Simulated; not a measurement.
Computed properties of SiC

SiC:
```xyz
8
Lattice="3.0776 0.0000 0.0000 -1.5388 2.6653 0.0000 0.0000 0.0000 10.0763" Properties=species:S:1:pos:R:3 pbc="T T T"
Si     0.0000     0.0000     0.0031
Si     0.0000     0.0000     5.0412
Si     1.5388     0.8884     7.5597
Si     0.0000     1.7769     2.5216
C      0.0000     0.0000     8.1907
C      0.0000     0.0000     3.1525
C      1.5388     0.8884     5.6650
C      0.0000     1.7769     0.6268
```

Space group P6_3mc (No. 186), 4H polytype; conventional cell a = b = 3.078 Å, c = 10.076 Å, α = β = 90.00°, γ = 120.00°.

Method: r²SCAN in a plane-wave PAW code. Geometry: relaxed at this level of theory. Other levels are named where they apply.

Cell and energy:

```
Item                                                          Result
-----------------------------------------------------  -------------
Volume per atom                                             10.33 Å³
Density                                                   3.22 g/cm³
Formation energy from the elements (no fitted shifts)  -0.30 eV/atom
```

Electronic structure:

```
Quantity                                                                                         Value
--------------------------------------------------------------  --------------------------------------
Band gap                                                                            2.60 eV (indirect)
Valence-band maximum                                                                              at Γ
Conduction-band minimum                                                    at M (3 equivalent valleys)
Smallest direct gap on the standard path                                                       3.78 eV
Electron effective mass                                         0.28, 0.31, 0.54 mₑ (principal values)
Weight of the conduction-edge state by species (Voronoi cells)                         Si 58 %, C 42 %
Hole effective mass, band 1 of 2 at the edge                             3.3 along x, 1.6 along z (mₑ)
Hole effective mass, band 2 of 2 at the edge                            0.30 along x, 1.6 along z (mₑ)
Weight of the valence-edge state by species (Voronoi cells)                            C 80 %, Si 20 %
HSE06 gap on the r²SCAN cell                                                                   3.14 eV
```

Mechanics:

```
Item                                  Value
----------------------------------  -------
Bulk modulus (Birch–Murnaghan fit)  227 GPa
Pressure derivative B′                  3.9
```

Charges:

```
Item                                  Value
-------------  ----------------------------
Bader charges  Si +2.87 to +2.88, C -2.88 e
```

Measured values beside these (the calculation is for a static lattice, so differences also hold thermal and zero-point effects unless the basis says static lattice):

| quantity | measured | r²SCAN | basis and source |
|---|---|---|---|
| gap (eV) | 3.26 | 2.60; HSE06 3.14 | temperature not stated; as given in Daiki Deguchi, Kazunori Sato, Hiori Kino et al., Japanese Journal of Applied Physics (2016), arXiv:1512.06930 |

The cell was relaxed with r²SCAN under the symmetry of its start. The references are the lowest solids computed at this level, not always the standard phases.

Potentials: the later of the program's two PAW sets.
